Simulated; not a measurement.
# AlC₂ (doublet): wB97M-V, B2PLYP, RPA-PBE over vertical spin and charge gaps and displaced geometries, cc-pVDZ

How well do these functionals follow the top wave-function level for AlC₂ (doublet) over vertical spin and charge gaps and displaced geometries?

Method: cc-pVDZ, all electrons in the functionals, frozen cores in the correlation of double hybrids and RPA; program: unnamed code, Gaussian basis.

The runs, in order: wB97M-V, B2PLYP, RPA-PBE, at charge 0, doublet; charge 0, quartet; charge 1, singlet; charge 1, triplet; displaced geometry v1; displaced geometry v2.

25 further runs of the same task are left out: 3 for a known fault of the program, 6 that didn't finish, 16 set aside as unsound or not needed. Runs told in other sessions of the task aren't counted.

### 1 What is computed

The geometry is a PBE0/def2-TZVP stationary point (not a proven minimum).

3 atoms, charge 0, spin multiplicity 2.

Atoms are counted from 1 here; the program's logs count them from 0.

Bond lengths: C1–Al2 1.920 Å, Al2–C3 1.920 Å. Angles: C1–Al2–C3 180.0°.

No dispersion term is added; wB97M-V holds VV10 nonlocal correlation.

The geometry shown and the zero of energy belong to the point charge 0, doublet. The yardstick, UCCSD(T), and other wave-function levels (R restricted, U unrestricted, valence and pair active spaces) come from earlier runs.

### 2 wB97M-V, charge 0, doublet

The input, in.yaml:

```yaml
crystal:
  periodic: [false, false, false]
  atoms:
    - {symbol: C, position_ang: [0.000000, 0.000000, 1.920050]}
    - {symbol: Al, position_ang: [0.000000, 0.000000, 0.000000]}
    - {symbol: C, position_ang: [0.000000, 0.000000, -1.920050]}
basis:
  gaussian: {orbitals: cc-pVDZ}
magnetization: {spin_polarized: true, initial_magnetization: 1}
hamiltonian: {xc: {name: wB97M-V}}
output: {forces: true, orbitals: {seedname: orbitals}}
```

Command:

```
$ dft run in.yaml --threads 1 --pin off --events-out ev --progress --plain --max-ram 2393MiB
```

Standard output, shortened:

```text
Functional definition: wB97M-V
  name "wB97M-V"
  cite "Mardirossian & Head-Gordon, J. Chem. Phys. 144, 214110 (2016) doi:10.1063/1.4952647"
  cite "Becke, J. Chem. Phys. 107, 8554 (1997) doi:10.1063/1.475007"
  cite "Vydrov & Van Voorhis, J. Chem. Phys. 133, 244103 (2010) doi:10.1063/1.3521275"
  # Of w^i u^j: cxij and so on, Table III.
[...]
  gx(w, u) = 1 - cx + cx01*u + cx10*w
  gss(w, u) = css00 + css04*u^4 + css10*w + css20*w^2 + css43*w^4*u^3
  gos(w, u) = cos00 + cos10*w + (cos20 + cos21*u)*w^2 + (cos60 + cos61*u)*w^6
[...]
      + integral(e_c_pw_mod_opposite_spin*gos(b97_w_opposite, b97_u_opposite)) + vv10(b, c)
448 factors; integrals over basis functions are off by at most 5.6e-4 eV
143 factors; integrals over basis functions are off by at most 2.5e-5 eV
[...]
mean field -8658.83354665 eV, -318.2062636711 hartree, gradient 1.6e-5 eV, S^2 2.656461; 6 other end points of the search recorded, 0 dependent functions left out
[...]
reference -8658.83358397 eV, -318.2062650428 hartree; 13, 12 occupied and 33, 34 virtual orbitals, 448 factors
WARN: the results are in doubt because the forces break the atoms' symmetry
Total energy: -8658.83358397 eV, -318.2062650428 hartree
Atom 0 at     0.000000     0.000000     1.920050 Å, force    -0.000000     0.000000     0.184905 eV/Å
Atom 1 at     0.000000     0.000000     0.000000 Å, force     0.000000    -0.000000     0.022860 eV/Å
Atom 2 at     0.000000     0.000000    -1.920050 Å, force    -0.000000     0.000000    -0.207764 eV/Å
Dipole moment:     0.000000     0.000000     0.408707 e Å
In doubt: the forces break the atoms' symmetry
```

Run time: 6.5 s. Hardware: 1 thread of AMD EPYC 9R45, shared host.

From the report: ⟨S²⟩ of the determinant 2.656 (pure doublet: 0.75). The determinant of wB97M-V (⟨S²⟩ 2.66) is far from a pure spin state, so its energy mixes those of several spin states; that is harmless only where they are near-degenerate. The program marks this result as in doubt; its last lines say why.

### 3 wB97M-V, charge 0, quartet

in.yaml, as its differences from that of step 2:

```diff
@@ -8,3 +8,3 @@
   gaussian: {orbitals: cc-pVDZ}
-magnetization: {spin_polarized: true, initial_magnetization: 1}
+magnetization: {spin_polarized: true, initial_magnetization: 3}
 hamiltonian: {xc: {name: wB97M-V}}
```

Launched as before.

Standard output, shortened:

```text
Functional definition: wB97M-V
  name "wB97M-V"
  cite "Mardirossian & Head-Gordon, J. Chem. Phys. 144, 214110 (2016) doi:10.1063/1.4952647"
  cite "Becke, J. Chem. Phys. 107, 8554 (1997) doi:10.1063/1.475007"
  cite "Vydrov & Van Voorhis, J. Chem. Phys. 133, 244103 (2010) doi:10.1063/1.3521275"
  # Of w^i u^j: cxij and so on, Table III.
[...]
  gx(w, u) = 1 - cx + cx01*u + cx10*w
  gss(w, u) = css00 + css04*u^4 + css10*w + css20*w^2 + css43*w^4*u^3
  gos(w, u) = cos00 + cos10*w + (cos20 + cos21*u)*w^2 + (cos60 + cos61*u)*w^6
[...]
      + integral(e_c_pw_mod_opposite_spin*gos(b97_w_opposite, b97_u_opposite)) + vv10(b, c)
448 factors; integrals over basis functions are off by at most 5.6e-4 eV
143 factors; integrals over basis functions are off by at most 2.5e-5 eV
[...]
mean field -8658.39123572 eV, -318.1900090444 hartree, gradient 2.4e-5 eV, S^2 4.725072; 14 other end points of the search recorded, 0 dependent functions left out
[...]
reference -8658.39127266 eV, -318.1900104020 hartree; 14, 11 occupied and 32, 35 virtual orbitals, 448 factors
WARN: the results are in doubt because the forces break the atoms' symmetry
Total energy: -8658.39127266 eV, -318.1900104020 hartree
Atom 0 at     0.000000     0.000000     1.920050 Å, force     0.000000    -0.000000     0.432622 eV/Å
Atom 1 at     0.000000     0.000000     0.000000 Å, force     0.000000     0.000000     0.008694 eV/Å
Atom 2 at     0.000000     0.000000    -1.920050 Å, force     0.000000    -0.000000    -0.441316 eV/Å
Dipole moment:     0.000000     0.000000    -0.253446 e Å
In doubt: the forces break the atoms' symmetry
```

It took 14 s on 1 thread of AMD EPYC 9R45, shared host.

From the report: ⟨S²⟩ of the determinant 4.725 (pure quartet: 3.75). The determinant of wB97M-V (⟨S²⟩ 4.73) is far from a pure spin state, so its energy mixes those of several spin states; that is harmless only where they are near-degenerate. The program marks this result as in doubt; its last lines say why.

From charge 0, doublet: +10.2 kcal/mol.

### 4 wB97M-V, charge 1, singlet

in.yaml, as its differences from that of step 3:

```diff
@@ -8,3 +8,4 @@
   gaussian: {orbitals: cc-pVDZ}
-magnetization: {spin_polarized: true, initial_magnetization: 3}
+total_charge: 1
+magnetization: {spin_polarized: true, initial_magnetization: 0}
 hamiltonian: {xc: {name: wB97M-V}}
```

The command is unchanged.

Standard output, shortened:

```text
Functional definition: wB97M-V
  name "wB97M-V"
  cite "Mardirossian & Head-Gordon, J. Chem. Phys. 144, 214110 (2016) doi:10.1063/1.4952647"
  cite "Becke, J. Chem. Phys. 107, 8554 (1997) doi:10.1063/1.475007"
  cite "Vydrov & Van Voorhis, J. Chem. Phys. 133, 244103 (2010) doi:10.1063/1.3521275"
  # Of w^i u^j: cxij and so on, Table III.
[...]
  gx(w, u) = 1 - cx + cx01*u + cx10*w
  gss(w, u) = css00 + css04*u^4 + css10*w + css20*w^2 + css43*w^4*u^3
  gos(w, u) = cos00 + cos10*w + (cos20 + cos21*u)*w^2 + (cos60 + cos61*u)*w^6
[...]
      + integral(e_c_pw_mod_opposite_spin*gos(b97_w_opposite, b97_u_opposite)) + vv10(b, c)
448 factors; integrals over basis functions are off by at most 5.6e-4 eV
143 factors; integrals over basis functions are off by at most 2.5e-5 eV
[...]
mean field -8650.45324398 eV, -317.8982932286 hartree, gradient 1.8e-6 eV, S^2 2.862278; 6 other end points of the search recorded, 0 dependent functions left out
[...]
reference -8650.45328033 eV, -317.8982945642 hartree; 12, 12 occupied and 34, 34 virtual orbitals, 448 factors
Total energy: -8650.45328033 eV, -317.8982945642 hartree
Atom 0 at     0.000000     0.000000     1.920050 Å, force    -0.000000     0.000000    -0.845869 eV/Å
Atom 1 at     0.000000     0.000000     0.000000 Å, force     0.000000     0.000000    -0.000000 eV/Å
Atom 2 at     0.000000     0.000000    -1.920050 Å, force    -0.000000    -0.000000     0.845869 eV/Å
Dipole moment:     0.000000     0.000000     0.000000 e Å
```

It took 10 s on 1 thread of AMD EPYC 9R45, shared host.

From the report: ⟨S²⟩ of the determinant 2.862 (pure singlet: 0.00). The determinant of wB97M-V (⟨S²⟩ 2.86) is far from a pure spin state, so its energy mixes those of several spin states; that is harmless only where they are near-degenerate.

From charge 0, doublet: +193.3 kcal/mol.

### 5 wB97M-V, charge 1, triplet

in.yaml, as its differences from that of step 4:

```diff
@@ -9,3 +9,3 @@
 total_charge: 1
-magnetization: {spin_polarized: true, initial_magnetization: 0}
+magnetization: {spin_polarized: true, initial_magnetization: 2}
 hamiltonian: {xc: {name: wB97M-V}}
```

Same command.

Standard output, shortened:

```text
Functional definition: wB97M-V
  name "wB97M-V"
  cite "Mardirossian & Head-Gordon, J. Chem. Phys. 144, 214110 (2016) doi:10.1063/1.4952647"
  cite "Becke, J. Chem. Phys. 107, 8554 (1997) doi:10.1063/1.475007"
  cite "Vydrov & Van Voorhis, J. Chem. Phys. 133, 244103 (2010) doi:10.1063/1.3521275"
  # Of w^i u^j: cxij and so on, Table III.
[...]
  gx(w, u) = 1 - cx + cx01*u + cx10*w
  gss(w, u) = css00 + css04*u^4 + css10*w + css20*w^2 + css43*w^4*u^3
  gos(w, u) = cos00 + cos10*w + (cos20 + cos21*u)*w^2 + (cos60 + cos61*u)*w^6
[...]
      + integral(e_c_pw_mod_opposite_spin*gos(b97_w_opposite, b97_u_opposite)) + vv10(b, c)
448 factors; integrals over basis functions are off by at most 5.6e-4 eV
143 factors; integrals over basis functions are off by at most 2.5e-5 eV
[...]
mean field -8649.91872112 eV, -317.8786498758 hartree, gradient 5.0e-6 eV, S^2 3.207995; 8 other end points of the search recorded, 0 dependent functions left out
[...]
reference -8649.91875775 eV, -317.8786512219 hartree; 13, 11 occupied and 33, 35 virtual orbitals, 448 factors
WARN: the results are in doubt because the forces break the atoms' symmetry
Total energy: -8649.91875775 eV, -317.8786512219 hartree
Atom 0 at     0.000000     0.000000     1.920050 Å, force    -0.000000    -0.015601     1.936048 eV/Å
Atom 1 at     0.000000     0.000000     0.000000 Å, force     0.000000     0.031202    -2.738479 eV/Å
Atom 2 at     0.000000     0.000000    -1.920050 Å, force     0.000000    -0.015601     0.802431 eV/Å
Dipole moment:     0.000000     0.016940     0.051708 e Å
In doubt: the forces break the atoms' symmetry
```

Run time: 13 s. Hardware: 1 thread of AMD EPYC 9R45, shared host.

From the report: ⟨S²⟩ of the determinant 3.208 (pure triplet: 2.00). The determinant of wB97M-V (⟨S²⟩ 3.21) is far from a pure spin state, so its energy mixes those of several spin states; that is harmless only where they are near-degenerate. Mind the lines of doubt at the end of the log.

From charge 0, doublet: +205.6 kcal/mol.

### 6 wB97M-V, displaced geometry v1

The input, in.yaml:

```yaml
crystal:
  periodic: [false, false, false]
  atoms:
    - {symbol: C, position_ang: [-0.015433, -0.009008, 1.941690]}
    - {symbol: Al, position_ang: [-0.016266, -0.025151, 0.010487]}
    - {symbol: C, position_ang: [0.031698, 0.034159, -1.952177]}
basis:
  gaussian: {orbitals: cc-pVDZ}
magnetization: {spin_polarized: true, initial_magnetization: 1}
hamiltonian: {xc: {name: wB97M-V}}
output: {forces: true, orbitals: {seedname: orbitals}}
```

The command is unchanged.

Standard output, shortened:

```text
Functional definition: wB97M-V
  name "wB97M-V"
  cite "Mardirossian & Head-Gordon, J. Chem. Phys. 144, 214110 (2016) doi:10.1063/1.4952647"
  cite "Becke, J. Chem. Phys. 107, 8554 (1997) doi:10.1063/1.475007"
  cite "Vydrov & Van Voorhis, J. Chem. Phys. 133, 244103 (2010) doi:10.1063/1.3521275"
  # Of w^i u^j: cxij and so on, Table III.
[...]
  gx(w, u) = 1 - cx + cx01*u + cx10*w
  gss(w, u) = css00 + css04*u^4 + css10*w + css20*w^2 + css43*w^4*u^3
  gos(w, u) = cos00 + cos10*w + (cos20 + cos21*u)*w^2 + (cos60 + cos61*u)*w^6
[...]
      + integral(e_c_pw_mod_opposite_spin*gos(b97_w_opposite, b97_u_opposite)) + vv10(b, c)
448 factors; integrals over basis functions are off by at most 5.6e-4 eV
143 factors; integrals over basis functions are off by at most 2.7e-5 eV
[...]
mean field -8658.83006805 eV, -318.2061358350 hartree, gradient 1.4e-5 eV, S^2 2.665045; 6 other end points of the search recorded, 0 dependent functions left out
[...]
reference -8658.83010526 eV, -318.2061372024 hartree; 13, 12 occupied and 33, 34 virtual orbitals, 448 factors
Total energy: -8658.83010526 eV, -318.2061372024 hartree
Atom 0 at    -0.015433    -0.009008     1.941690 Å, force    -0.004573    -0.006694     0.052052 eV/Å
Atom 1 at    -0.016266    -0.025151     0.010487 Å, force     0.018482     0.025316    -0.436138 eV/Å
Atom 2 at     0.031698     0.034159    -1.952177 Å, force    -0.013909    -0.018622     0.384086 eV/Å
Dipole moment:    -0.017699    -0.024441     0.391927 e Å
```

Wall time 6.5 s (1 thread of AMD EPYC 9R45, shared host).

From the report: ⟨S²⟩ of the determinant 2.665 (pure doublet: 0.75). The determinant of wB97M-V (⟨S²⟩ 2.67) is far from a pure spin state, so its energy mixes those of several spin states; that is harmless only where they are near-degenerate.

From charge 0, doublet: +0.1 kcal/mol.

### 7 wB97M-V, displaced geometry v2

The input, in.yaml:

```yaml
crystal:
  periodic: [false, false, false]
  atoms:
    - {symbol: C, position_ang: [0.084376, 0.005225, 1.915048]}
    - {symbol: Al, position_ang: [-0.080498, 0.013599, 0.006591]}
    - {symbol: C, position_ang: [-0.003878, -0.018825, -1.921639]}
basis:
  gaussian: {orbitals: cc-pVDZ}
magnetization: {spin_polarized: true, initial_magnetization: 1}
hamiltonian: {xc: {name: wB97M-V}}
output: {forces: true, orbitals: {seedname: orbitals}}
```

Same command.

Standard output, shortened:

```text
Functional definition: wB97M-V
  name "wB97M-V"
  cite "Mardirossian & Head-Gordon, J. Chem. Phys. 144, 214110 (2016) doi:10.1063/1.4952647"
  cite "Becke, J. Chem. Phys. 107, 8554 (1997) doi:10.1063/1.475007"
  cite "Vydrov & Van Voorhis, J. Chem. Phys. 133, 244103 (2010) doi:10.1063/1.3521275"
  # Of w^i u^j: cxij and so on, Table III.
[...]
  gx(w, u) = 1 - cx + cx01*u + cx10*w
  gss(w, u) = css00 + css04*u^4 + css10*w + css20*w^2 + css43*w^4*u^3
  gos(w, u) = cos00 + cos10*w + (cos20 + cos21*u)*w^2 + (cos60 + cos61*u)*w^6
[...]
      + integral(e_c_pw_mod_opposite_spin*gos(b97_w_opposite, b97_u_opposite)) + vv10(b, c)
448 factors; integrals over basis functions are off by at most 5.6e-4 eV
143 factors; integrals over basis functions are off by at most 2.4e-5 eV
[...]
mean field -8658.83096493 eV, -318.2061687948 hartree, gradient 3.6e-5 eV, S^2 2.656386; 6 other end points of the search recorded, 0 dependent functions left out
[...]
reference -8658.83100185 eV, -318.2061701517 hartree; 13, 12 occupied and 33, 34 virtual orbitals, 448 factors
Total energy: -8658.83100185 eV, -318.2061701517 hartree
Atom 0 at     0.084376     0.005225     1.915048 Å, force    -0.001174     0.002815     0.258224 eV/Å
Atom 1 at    -0.080498     0.013599     0.006591 Å, force     0.022126    -0.005753    -0.200639 eV/Å
Atom 2 at    -0.003878    -0.018825    -1.921639 Å, force    -0.020952     0.002939    -0.057586 eV/Å
Dipole moment:    -0.057250     0.013766     0.408601 e Å
```

It took 6.5 s on 1 thread of AMD EPYC 9R45, shared host.

From the report: ⟨S²⟩ of the determinant 2.656 (pure doublet: 0.75). The determinant of wB97M-V (⟨S²⟩ 2.66) is far from a pure spin state, so its energy mixes those of several spin states; that is harmless only where they are near-degenerate.

From charge 0, doublet: +0.1 kcal/mol.

### 8 B2PLYP, charge 0, doublet

The input, in.yaml:

```yaml
crystal:
  periodic: [false, false, false]
  atoms:
    - {symbol: C, position_ang: [0.000000, 0.000000, 1.920050]}
    - {symbol: Al, position_ang: [0.000000, 0.000000, 0.000000]}
    - {symbol: C, position_ang: [0.000000, 0.000000, -1.920050]}
basis:
  gaussian: {orbitals: cc-pVDZ}
magnetization: {spin_polarized: true, initial_magnetization: 1}
hamiltonian: {xc: {name: B2PLYP}}
correlation: {electrons: outside_noble_gas}
```

Same command.

Standard output, shortened:

```text
Functional definition: B2PLYP
  name "B2PLYP"
  cite "Grimme, J. Chem. Phys. 124, 034108 (2006) doi:10.1063/1.2148954"
  cite "Becke, Phys. Rev. A 38, 3098 (1988) doi:10.1103/PhysRevA.38.3098"
  cite "Lee, Yang & Parr, Phys. Rev. B 37, 785 (1988) doi:10.1103/PhysRevB.37.785"
[...]
448 factors; integrals over basis functions are off by at most 5.6e-4 eV
[...]
mean field -8652.71979981 eV, -317.9815876190 hartree, gradient 1.8e-6 eV, S^2 2.751875; 10 other end points of the search recorded, 0 dependent functions left out
7 core orbitals not correlated: weight in the atoms' cores, before any rotation towards them, 1.000 or more for the frozen orbitals, at most 0.000 for the correlated occupied ones
reference -8652.71992468 eV, -317.9815922078 hartree; 6, 5 occupied and 33, 34 virtual orbitals, 448 factors
second order -7.07024145 eV of doubles, -0.00000000 eV of singles
Total energy: -8654.62888987 eV, -318.0517453847 hartree
```

Wall time 2.7 s (1 thread of AMD EPYC 9R45, shared host).

From the report: ⟨S²⟩ of the determinant 2.752 (pure doublet: 0.75). The determinant of B2PLYP (⟨S²⟩ 2.75) is far from a pure spin state, so its energy mixes those of several spin states; that is harmless only where they are near-degenerate.

### 9 B2PLYP, charge 0, quartet

in.yaml, as its differences from that of step 8:

```diff
@@ -8,3 +8,3 @@
   gaussian: {orbitals: cc-pVDZ}
-magnetization: {spin_polarized: true, initial_magnetization: 1}
+magnetization: {spin_polarized: true, initial_magnetization: 3}
 hamiltonian: {xc: {name: B2PLYP}}
```

The command is unchanged.

Standard output, shortened:

```text
Functional definition: B2PLYP
  name "B2PLYP"
  cite "Grimme, J. Chem. Phys. 124, 034108 (2006) doi:10.1063/1.2148954"
  cite "Becke, Phys. Rev. A 38, 3098 (1988) doi:10.1103/PhysRevA.38.3098"
  cite "Lee, Yang & Parr, Phys. Rev. B 37, 785 (1988) doi:10.1103/PhysRevB.37.785"
[...]
448 factors; integrals over basis functions are off by at most 5.6e-4 eV
[...]
mean field -8652.41174073 eV, -317.9702666564 hartree, gradient 1.2e-6 eV, S^2 4.801947; 12 other end points of the search recorded, 0 dependent functions left out
7 core orbitals not correlated: weight in the atoms' cores, before any rotation towards them, 1.000 or more for the frozen orbitals, at most 0.000 for the correlated occupied ones
reference -8652.41186301 eV, -317.9702711502 hartree; 7, 4 occupied and 32, 35 virtual orbitals, 448 factors
second order -7.02035119 eV of doubles, -0.00000000 eV of singles
Total energy: -8654.30735783 eV, -318.0399293001 hartree
```

Wall time 3.5 s (1 thread of AMD EPYC 9R45, shared host).

From the report: ⟨S²⟩ of the determinant 4.802 (pure quartet: 3.75). The determinant of B2PLYP (⟨S²⟩ 4.80) is far from a pure spin state, so its energy mixes those of several spin states; that is harmless only where they are near-degenerate.

From charge 0, doublet: +7.4 kcal/mol.

### 10 B2PLYP, charge 1, singlet

in.yaml, as its differences from that of step 9:

```diff
@@ -8,3 +8,4 @@
   gaussian: {orbitals: cc-pVDZ}
-magnetization: {spin_polarized: true, initial_magnetization: 3}
+total_charge: 1
+magnetization: {spin_polarized: true, initial_magnetization: 0}
 hamiltonian: {xc: {name: B2PLYP}}
```

Same command.

Standard output, shortened:

```text
Functional definition: B2PLYP
  name "B2PLYP"
  cite "Grimme, J. Chem. Phys. 124, 034108 (2006) doi:10.1063/1.2148954"
  cite "Becke, Phys. Rev. A 38, 3098 (1988) doi:10.1103/PhysRevA.38.3098"
  cite "Lee, Yang & Parr, Phys. Rev. B 37, 785 (1988) doi:10.1103/PhysRevB.37.785"
[...]
448 factors; integrals over basis functions are off by at most 5.6e-4 eV
[...]
mean field -8644.83707346 eV, -317.6919027686 hartree, gradient 7.7e-6 eV, S^2 2.905019; 6 other end points of the search recorded, 0 dependent functions left out
7 core orbitals not correlated: weight in the atoms' cores, before any rotation towards them, 1.000 or more for the frozen orbitals, at most 0.000 for the correlated occupied ones
reference -8644.83720440 eV, -317.6919075807 hartree; 5, 5 occupied and 34, 34 virtual orbitals, 448 factors
second order -5.18618084 eV of doubles, -0.00000000 eV of singles
Total energy: -8646.23747323 eV, -317.7433665109 hartree
```

Run time: 3 s. Hardware: 1 thread of AMD EPYC 9R45, shared host.

From the report: ⟨S²⟩ of the determinant 2.905 (pure singlet: 0.00). The determinant of B2PLYP (⟨S²⟩ 2.91) is far from a pure spin state, so its energy mixes those of several spin states; that is harmless only where they are near-degenerate.

From charge 0, doublet: +193.5 kcal/mol.

### 11 B2PLYP, charge 1, triplet

in.yaml, as its differences from that of step 10:

```diff
@@ -9,3 +9,3 @@
 total_charge: 1
-magnetization: {spin_polarized: true, initial_magnetization: 0}
+magnetization: {spin_polarized: true, initial_magnetization: 2}
 hamiltonian: {xc: {name: B2PLYP}}
```

Same command.

Standard output, shortened:

```text
Functional definition: B2PLYP
  name "B2PLYP"
  cite "Grimme, J. Chem. Phys. 124, 034108 (2006) doi:10.1063/1.2148954"
  cite "Becke, Phys. Rev. A 38, 3098 (1988) doi:10.1103/PhysRevA.38.3098"
  cite "Lee, Yang & Parr, Phys. Rev. B 37, 785 (1988) doi:10.1103/PhysRevB.37.785"
[...]
448 factors; integrals over basis functions are off by at most 5.6e-4 eV
[...]
mean field -8644.33396277 eV, -317.6734137917 hartree, gradient 3.2e-6 eV, S^2 3.624157; 11 other end points of the search recorded, 0 dependent functions left out
7 core orbitals not correlated: weight in the atoms' cores, before any rotation towards them, 1.000 or more for the frozen orbitals, at most 0.000 for the correlated occupied ones
reference -8644.33409231 eV, -317.6734185525 hartree; 6, 4 occupied and 33, 35 virtual orbitals, 448 factors
second order -5.29954907 eV of doubles, -0.00000000 eV of singles
Total energy: -8645.76497056 eV, -317.7260023582 hartree
```

Wall time 6 s (1 thread of AMD EPYC 9R45, shared host).

From the report: ⟨S²⟩ of the determinant 3.624 (pure triplet: 2.00). The determinant of B2PLYP (⟨S²⟩ 3.62) is far from a pure spin state, so its energy mixes those of several spin states; that is harmless only where they are near-degenerate.

From charge 0, doublet: +204.4 kcal/mol.

(Continued in part 2 of 2.)
